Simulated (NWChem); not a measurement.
**CHCl2F (dichlorofluoromethane): CAM-B3LYP/cc-pVTZ**

Aim: energy and gradient of CHCl2F (dichlorofluoromethane). 

The results are computed with NWChem 7.3.0.

### Step 1. The structure to begin with

CHCl2F has 5 atoms, charge 0, and is taken as a singlet. As SMILES, `FC(Cl)Cl`. Geometry: relaxed at PBE0-D4/def2-TZVP.

Bond lengths: F1–C2 1.340 Å, C2–Cl3 1.759 Å, C2–Cl4 1.759 Å, C2–H5 1.088 Å. Angles: F1–C2–Cl3 109.4°, F1–C2–Cl4 109.4°, Cl3–C2–Cl4 111.6°, F1–C2–H5 109.7°, Cl3–C2–H5 108.4°, Cl4–C2–H5 108.4°.

### Step 2. Energy and gradient at CAM-B3LYP/cc-pVTZ

mymol.nw reads:

```
start mymol
title "CHCl2F"
memory 2200 mb
charge 0
geometry units angstroms noautosym nocenter noautoz
  F    -0.590600    0.132500    1.230400
  C     0.006400    0.099400    0.030700
  Cl    1.459900   -0.886800    0.126900
  Cl   -1.120400   -0.525200   -1.167100
  H     0.294600    1.106400   -0.262500
end
basis spherical bse
  * library cc-pVTZ
end
dft
  xc xcamb88 1.00 lyp 0.81 vwn_5 0.19 hfexch 1.00
  cam 0.33 cam_alpha 0.19 cam_beta 0.46
  mult 1
  grid fine
  convergence energy 1e-08
  direct
  iterations 100
  mulliken
  print medium
end
task dft gradient
```

Run with:

```
nwchem mymol.nw > mymol.out
```

What values should one expect? Wanted: total energy; dipole moment; HOMO energy; LUMO energy; HOMO–LUMO gap; largest force on an atom.

Answer, from the run:

Level: CAM-B3LYP/cc-pVTZ.

```
                quantity           value
            total energy  -1059.01696 Eh
           dipole moment          1.29 D
             HOMO energy       -10.53 eV
             LUMO energy         0.89 eV
           HOMO–LUMO gap        11.42 eV
largest force on an atom      0.317 eV/Å
```

Mulliken charges run from -0.15 on F1 to +0.19 on C2; they depend strongly on the basis. The largest force is 0.32 eV/Å: the shape isn't a stationary point for this species at this level. The measured dipole moment is 1.29 D (NIST CCCBDB); the computed value is within 0.01 D.

**Sources of the measured values.**

NIST CCCBDB quotes, for the gas: dipole moment 1.29 D.

The NWChem run behind this (5 atoms in its input) took 5.8 min on one thread of AMD EPYC 9R14 (Zen 4). The host was shared with other jobs.
